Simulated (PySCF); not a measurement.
# boron trihydride (BH₃): electronic excitations at several levels of theory

How much do the electronic excitations of boron trihydride (BH₃) (`B`) depend on the level of theory, and what does each level cost?

Programs: PySCF 2.14.0, with density-fitted response routines of our own. Each step states its level of theory. These are calculated values for one molecule in the gas phase, unless marked as measured. Atoms count from 0, in the outputs and in this text.

**Measured values to compare with.**

NIST CCCBDB Release 22 (SRD 101), experimental dipoles reports, for the gas: dipole moment 0 D.

The runs below are set against these values where they give the same quantity.

### Step 1. The starting structure

4 atoms, charge 0, multiplicity 1; geometry from: GFN2-xTB.

Bonds of the start (Å): B0–H1 1.16, B0–H2 1.16, B0–H3 1.16.

### Step 2. Geometry optimisation at PBE0-D3(BJ)/def2-SVP

The job: settings as JSON, then the geometry in Å.

```
{"job": {"xc": "PBE0", "basis": "def2-SVP", "d3": "d3bj", "grid": 1, "kind": "geom"}, "charge": 0, "multiplicity": 1}
B      0.005290     0.001490    -0.012380
H     -0.147560     1.155910    -0.023090
H     -0.919610    -0.706470    -0.015430
H      1.082360    -0.441380     0.005190
```

What it wrote:

```text
step   0  E = -26.53342760  max force = 0.021489
step   1  E = -26.53590483  max force = 0.000687
step   2  E = -26.53589618  max force = 0.001591
step   3  E = -26.53590635  max force = 0.000442
optimisation converged
```

Wall time 1.2 s (1 thread, shared host).

The steps of the relaxation:

| step | energy from step 0 (eV) | largest force component (eV/Å) |
| --- | --- | --- |
| 0 | 0.0000 | 1.1050 |
| 1 | -0.0674 | 0.0353 |
| 2 | -0.0672 | 0.0818 |
| 3 | -0.0675 | 0.0227 |

Distances of close pairs at the start and the end, largest changes first:

| bond | before (Å) | after (Å) | change (Å) |
| --- | --- | --- | --- |
| B0–H1 | 1.165 | 1.207 | +0.042 |
| B0–H3 | 1.165 | 1.207 | +0.042 |
| B0–H2 | 1.165 | 1.206 | +0.042 |

The next job starts from the end point, and lists it.

| at the end point | value |
| --- | --- |
| point group (found at 0.08 Å tolerance) | D3h |
| rotational constants (GHz, main isotopes) | 229.8, 229.5, 114.8 |
| dipole moment (D) | 0.00 |

### Step 3. TDDFT and polarisability: PBE0/aug-cc-pVDZ

The job: settings as JSON, then the geometry in Å.

```
{"job": {"kind": "uv", "xc": "PBE0", "basis": "aug-cc-pVDZ"}, "charge": 0, "multiplicity": 1}
B      0.005090     0.002121    -0.012957
H     -0.152889     1.198262    -0.023335
H     -0.951916    -0.732572    -0.015398
H      1.120195    -0.458261     0.005979
```

Level: TDDFT PBE0/aug-cc-pVDZ, vertical, gas phase, core orbitals frozen in the response.

What it wrote:

```text
coarse grid: 2952 points
cycle   1  E = -26.5507275909  dE = -2.407e-01  |g| = 7.296e-02  |ddm| = 4.282e+00
cycle   2  E = -26.5528292178  dE = -2.102e-03  |g| = 1.751e-02  |ddm| = 5.324e-01
cycle   3  E = -26.5529398190  dE = -1.106e-04  |g| = 7.921e-03  |ddm| = 9.955e-02
cycle   4  E = -26.5529631566  dE = -2.334e-05  |g| = 3.848e-04  |ddm| = 2.885e-02
cycle   5  E = -26.5529632198  dE = -6.320e-08  |g| = 1.337e-05  |ddm| = 2.453e-03
final grid: 27328 points
cycle   6  E = -26.5568399780  dE = -6.498e-06  |g| = 1.895e-03  |ddm| = 5.170e-02
cycle   7  E = -26.5568407707  dE = -7.927e-07  |g| = 1.179e-03  |ddm| = 1.028e-02
cycle   8  E = -26.5568412817  dE = -5.109e-07  |g| = 1.382e-05  |ddm| = 4.052e-03
cycle   9  E = -26.5568412818  dE = -8.451e-11  |g| = 2.084e-06  |ddm| = 1.075e-04
converged SCF energy = -26.5568412818

Static polarisability (au): isotropic 17.991, principal 14.801 19.586 19.587

Singlet excitations
state   eV       nm        f      main configurations
  1   5.7828    214.4   0.00000   H->L 0.99
  2   5.7865    214.3   0.00000   H-1->L 0.99
  3   9.1207    135.9   0.10981   H->L+1 0.98
  4   9.1244    135.9   0.10986   H-1->L+1 0.98
  5   9.8116    126.4   0.00001   H->L+2 0.60, H-1->L+3 0.39
  6   9.8298    126.1   0.00093   H-1->L+3 0.44, H->L+2 0.28, H->L+3 0.13
  7   9.8300    126.1   0.00094   H->L+3 0.37, H-1->L+2 0.35, H-1->L+3 0.15
  8  10.0189    123.8   0.00000   H-1->L+2 0.50, H->L+3 0.49
  9  10.1972    121.6   0.00000   H->L+4 0.99
 10  10.2009    121.5   0.00000   H-1->L+4 0.99

Triplet excitations (Tamm-Dancoff, eV): 4.9289 4.9325 8.8220 8.8255
```

It took 0.7 s on 1 thread, shared host.

The orbitals next to the gap, with their largest atomic shares:

| orbital | eV | atoms |
| --- | --- | --- |
| HOMO−3 | -185.42 | B0 97 % |
| HOMO−2 | -14.42 | B0 37 %, H1 21 %, H2 21 % |
| HOMO−1 | -9.86 | B0 53 %, H2 25 %, H3 18 % |
| HOMO | -9.86 | B0 53 %, H1 28 %, H3 13 % |
| LUMO | -2.00 | B0 74 %, H2 9 %, H3 9 % |
| LUMO+1 | 0.39 | H3 31 %, H2 31 %, H1 31 % |
| LUMO+2 | 0.96 | B0 96 % |

With each of the 10 states as a Gaussian band of 0.4 eV half-width at 1/e, the curve within the window shown has maxima at 136 nm (ε 8,900) L/(mol cm). Beyond the last state computed it falls off for lack of states. The curve at chosen wavelengths:

| nm | ε (L/mol/cm) |
| --- | --- |
| 118 | 5 |
| 123 | 83 |
| 128 | 1333 |
| 133 | 7033 |
| 137 | 8570 |
| 142 | 3345 |
| 147 | 445 |
| 152 | 25 |
| 157 | 1 |
| 162 | 0 |
| 166 | 0 |
| 171 | 0 |
| 176 | 0 |
| 181 | 0 |
| 186 | 0 |
| 191 | 0 |
| 195 | 0 |
| 200 | 0 |
| 205 | 0 |
| 210 | 0 |
| 215 | 0 |
| 220 | 0 |
| 224 | 0 |
| 229 | 0 |
| 234 | 0 |
| 239 | 0 |

Further results of this job:

| property | computed | measured |
| --- | --- | --- |
| dipole moment (D) | 0.00 | 0.00 |
| polarisability (Å³) | 2.67 | – |
| HOMO–LUMO gap (eV) | 7.86 | – |
| −ε(HOMO) (eV) | 9.86 | – |

Measured: gas; NIST CCCBDB Release 22 (SRD 101), experimental dipoles.

### Step 4. TDDFT and polarisability: PBE0/aug-cc-pVTZ

The job: settings as JSON, then the geometry in Å.

```
{"job": {"kind": "uv", "xc": "PBE0", "basis": "aug-cc-pVTZ"}, "charge": 0, "multiplicity": 1}
B      0.005090     0.002121    -0.012957
H     -0.152889     1.198262    -0.023335
H     -0.951916    -0.732572    -0.015398
H      1.120195    -0.458261     0.005979
```

With the program's defaults for keys left out, this is: TDDFT PBE0/aug-cc-pVTZ, vertical, gas phase, core orbitals frozen in the response.

What it wrote:

```text
coarse grid: 2952 points
cycle   1  E = -26.5616118561  dE = -2.496e-01  |g| = 8.539e-02  |ddm| = 3.701e+00
cycle   2  E = -26.5640306604  dE = -2.419e-03  |g| = 2.636e-02  |ddm| = 4.198e-01
cycle   3  E = -26.5642523973  dE = -2.217e-04  |g| = 1.061e-02  |ddm| = 1.091e-01
cycle   4  E = -26.5642894399  dE = -3.704e-05  |g| = 4.722e-04  |ddm| = 2.745e-02
cycle   5  E = -26.5642895192  dE = -7.924e-08  |g| = 1.563e-05  |ddm| = 1.975e-03
final grid: 27328 points
cycle   6  E = -26.5658012176  dE = -1.488e-05  |g| = 1.959e-03  |ddm| = 5.208e-02
cycle   7  E = -26.5658019099  dE = -6.923e-07  |g| = 1.238e-03  |ddm| = 8.391e-03
cycle   8  E = -26.5658024054  dE = -4.955e-07  |g| = 3.111e-05  |ddm| = 3.343e-03
cycle   9  E = -26.5658024058  dE = -3.462e-10  |g| = 3.658e-06  |ddm| = 1.341e-04
converged SCF energy = -26.5658024058

Static polarisability (au): isotropic 18.050, principal 14.896 19.627 19.628

Singlet excitations
state   eV       nm        f      main configurations
  1   5.7998    213.8   0.00000   H->L 0.99
  2   5.8036    213.6   0.00000   H-1->L 0.99
  3   9.0708    136.7   0.09950   H->L+1 0.97
  4   9.0745    136.6   0.09954   H-1->L+1 0.97
  5   9.7638    127.0   0.00000   H->L+2 0.97
  6   9.7660    127.0   0.00000   H->L+3 0.49, H-1->L+2 0.47
  7   9.7677    126.9   0.00000   H-1->L+3 0.97
  8   9.9327    124.8   0.00000   H-1->L+2 0.51, H->L+3 0.49
  9  10.0982    122.8   0.00000   H->L+4 0.99
 10  10.1019    122.7   0.00000   H-1->L+4 0.99

Triplet excitations (Tamm-Dancoff, eV): 4.9410 4.9445 8.8002 8.8037
```

It took 1.5 s on 1 thread, shared host.

This run: HOMO -9.88 eV, LUMO -2.00 eV; lowest singlet 5.80 eV.

### Step 5. Excited states and response: PBE0/def2-TZVPD

The job: settings as JSON, then the geometry in Å.

```
{"job": {"kind": "uv", "xc": "PBE0", "basis": "def2-TZVPD"}, "charge": 0, "multiplicity": 1}
B      0.005090     0.002121    -0.012957
H     -0.152889     1.198262    -0.023335
H     -0.951916    -0.732572    -0.015398
H      1.120195    -0.458261     0.005979
```

Level: TDDFT PBE0/def2-TZVPD, vertical, gas phase, core orbitals frozen in the response.

What it wrote:

```text
coarse grid: 2952 points
cycle   1  E = -26.5639447337  dE = -2.496e-01  |g| = 8.146e-02  |ddm| = 1.101e+00
cycle   2  E = -26.5662817728  dE = -2.337e-03  |g| = 2.545e-02  |ddm| = 1.210e-01
cycle   3  E = -26.5664912869  dE = -2.095e-04  |g| = 1.026e-02  |ddm| = 3.045e-02
cycle   4  E = -26.5665263954  dE = -3.511e-05  |g| = 4.312e-04  |ddm| = 8.916e-03
cycle   5  E = -26.5665264646  dE = -6.923e-08  |g| = 1.475e-05  |ddm| = 6.968e-04
final grid: 27328 points
cycle   6  E = -26.5656542462  dE = -9.711e-06  |g| = 2.032e-03  |ddm| = 1.683e-02
cycle   7  E = -26.5656549628  dE = -7.166e-07  |g| = 1.269e-03  |ddm| = 2.523e-03
cycle   8  E = -26.5656554865  dE = -5.237e-07  |g| = 3.231e-05  |ddm| = 1.099e-03
cycle   9  E = -26.5656554869  dE = -4.055e-10  |g| = 3.773e-06  |ddm| = 3.669e-05
converged SCF energy = -26.5656554869

Static polarisability (au): isotropic 17.936, principal 14.770 19.519 19.520

Singlet excitations
state   eV       nm        f      main configurations
  1   5.8065    213.5   0.00000   H->L 0.99
  2   5.8102    213.4   0.00000   H-1->L 0.99
  3   9.2066    134.7   0.10769   H->L+1 0.99
  4   9.2103    134.6   0.10773   H-1->L+1 0.99
  5  10.8618    114.1   0.00000   H->L+2 0.31, H-1->L+3 0.29, H->L+5 0.20
  6  10.9937    112.8   0.01681   H->L+2 0.41, H-1->L+3 0.41
  7  10.9952    112.8   0.01704   H->L+3 0.41, H-1->L+2 0.41
  8  11.1453    111.2   0.00000   H-1->L+4 0.30, H->L+5 0.30, H-1->L+3 0.20
  9  11.1462    111.2   0.00005   H->L+4 0.33, H-1->L+5 0.32, H-1->L+2 0.17
 10  11.1927    110.8   0.07274   H-2->L 0.83

Triplet excitations (Tamm-Dancoff, eV): 4.9494 4.9529 8.8099 8.9065
```

Run time: 0.9 s. Hardware: 1 thread, shared host.

In short: HOMO -9.88 eV, LUMO -1.97 eV; lowest singlet 5.81 eV.

### Step 6. TDDFT and polarisability: PBE0/6-31+G*

The job: settings as JSON, then the geometry in Å.

```
{"job": {"kind": "uv", "xc": "PBE0", "basis": "6-31+G*"}, "charge": 0, "multiplicity": 1}
B      0.005090     0.002121    -0.012957
H     -0.152889     1.198262    -0.023335
H     -0.951916    -0.732572    -0.015398
H      1.120195    -0.458261     0.005979
```

With the program's defaults for keys left out, this is: TDDFT PBE0/6-31+G*, vertical, gas phase, core orbitals frozen in the response.

What it wrote:

```text
coarse grid: 2952 points
cycle   1  E = -26.5597718344  dE = -2.489e-01  |g| = 6.866e-02  |ddm| = 1.319e+00
cycle   2  E = -26.5617044232  dE = -1.933e-03  |g| = 2.030e-02  |ddm| = 1.063e-01
cycle   3  E = -26.5618466523  dE = -1.422e-04  |g| = 8.282e-03  |ddm| = 3.123e-02
cycle   4  E = -26.5618715506  dE = -2.490e-05  |g| = 3.154e-04  |ddm| = 8.703e-03
cycle   5  E = -26.5618715989  dE = -4.829e-08  |g| = 1.344e-05  |ddm| = 5.404e-04
final grid: 27328 points
cycle   6  E = -26.5570807370  dE = -3.777e-06  |g| = 1.922e-03  |ddm| = 5.763e-03
cycle   7  E = -26.5570815534  dE = -8.164e-07  |g| = 1.255e-03  |ddm| = 3.450e-03
cycle   8  E = -26.5570821179  dE = -5.645e-07  |g| = 1.264e-05  |ddm| = 1.274e-03
cycle   9  E = -26.5570821179  dE = -5.112e-11  |g| = 1.281e-06  |ddm| = 2.965e-05
converged SCF energy = -26.5570821179

Static polarisability (au): isotropic 14.531, principal 8.244 17.673 17.675

Singlet excitations
state   eV       nm        f      main configurations
  1   5.8721    211.1   0.00000   H->L 0.99
  2   5.8759    211.0   0.00000   H-1->L 0.99
  3   9.4381    131.4   0.12521   H->L+1 0.99
  4   9.4419    131.3   0.12522   H-1->L+1 0.99
  5  10.1326    122.4   0.00040   H->L+2 0.53, H-1->L+3 0.41
  6  10.1337    122.3   0.00041   H->L+3 0.48, H-1->L+2 0.47
  7  10.1657    122.0   0.00000   H-1->L+3 0.56, H->L+2 0.44
  8  10.5144    117.9   0.00000   H-1->L+2 0.50, H->L+3 0.49
  9  10.6511    116.4   0.00000   H->L+4 0.99
 10  10.6549    116.4   0.00000   H-1->L+4 0.99

Triplet excitations (Tamm-Dancoff, eV): 5.0789 5.0825 9.0086 9.0922
```

Wall time 0.4 s (1 thread, shared host).

This run: HOMO -9.88 eV, LUMO -1.92 eV; lowest singlet 5.87 eV.

### Step 7. Run by run: electronic excitations

Excitations and ground-state properties, with basis size and wall time:

| run | lowest singlet (eV) | brightest (eV) | f | gap (eV) | α (Å³) | μ (D) | functions | time |
| --- | --- | --- | --- | --- | --- | --- | --- | --- |
| PBE0/aug-cc-pVDZ | 5.78 | 9.12 | 0.110 | 7.86 | 2.67 | 0.00 | 50 | 0.7 s |
| PBE0/aug-cc-pVTZ | 5.80 | 9.07 | 0.100 | 7.89 | 2.67 | 0.00 | 115 | 1.5 s |
| PBE0/def2-TZVPD | 5.81 | 9.21 | 0.108 | 7.91 | 2.66 | 0.00 | 64 | 0.9 s |
| PBE0/6-31+G* | 5.87 | 9.44 | 0.125 | 7.96 | 2.15 | 0.00 | 24 | 0.4 s |

Measured dipole: 0.00 D (gas; NIST CCCBDB Release 22 (SRD 101), experimental dipoles).

### Step 8. Summary of results

```
                                quantity                        value
                             point group                          D3h
    rotational constants (main isotopes)   229.76, 229.53, 114.82 GHz
       lowest singlet (PBE0/aug-cc-pVDZ)  5.78 eV (214 nm), f = 0.000
brightest single state of those computed  state 4, 9.12 eV, f = 0.110
                          lowest triplet                      4.93 eV
             range of the lowest singlet              5.78 to 5.87 eV
```

Single values in the summary come from the first run of each kind that ended normally (PBE0/aug-cc-pVDZ), which need not be the best level. Over 3 steps the energy fell by 0.067 eV; of the close pairs, B0–H1 changed most, 1.165 to 1.207 Å. The lowest singlet, at 5.78 eV, is HOMO→LUMO 0.99 and is dark; of the 10 states computed, the strongest absorption comes from states 3 to 4 together at 9.12 eV. The lowest triplet lies 0.85 eV below the lowest singlet (triplets in Tamm-Dancoff, singlets in full TDDFT). The dipole moment, 0.00 D, compares with 0.00 D measured. The lowest singlet runs from 5.78 eV (PBE0/aug-cc-pVDZ) to 5.87 eV (PBE0/6-31+G*), while the orbital gap spans 7.86 to 7.96 eV. The lowest state need not be the same one in every run.
